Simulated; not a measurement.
With PBE in a plane-wave PAW code, MgSe in the rock salt structure (Fm-3m) relaxes to a = 5.508 Å. Mg has 6 nearest neighbours from 2.75 Å (octahedral); Se has 6 nearest neighbours from 2.75 Å (octahedral). Against the elements it lies at -1241 meV/atom, with no fitted shifts.

The Kohn–Sham gap is 1.77 eV (indirect). The valence maximum lies at Γ and the conduction minimum at X (3 equivalent valleys). HSE06 on the same cell gives 2.62 eV. Gap from PBE with spin–orbit coupling: 1.63 eV. Electrons at the band edge weigh 0.24, 0.24, 0.48 mₑ (principal values).

The bulk modulus is 60.6 GPa. Bader charges are Mg +1.64, Se -1.64 e.

Measured, for comparison: a (Å) 5.460 [room temperature; as given in M J Lucero, T M Henderson, G E Scuseria, Journal of Physics Condensed Matter (2012), arXiv:1111.4515] against 5.508; ΔH_f (eV/atom) -1.52 [room temperature; 298 K; as given in Yubo Zhang, Daniil A. Kitchaev, Julia Yang et al., npj Computational Materials (2018), doi:10.1038/s41524-018-0065-z] against -1.24. The calculation is for a static lattice.

Symmetry was held in the PBE relaxation. The references are the lowest solids computed at this level, not always the standard phases. Scalar-relativistic: spin–orbit coupling is off unless named, which matters more the heavier the elements.

Potentials: the later of the program's two PAW sets.
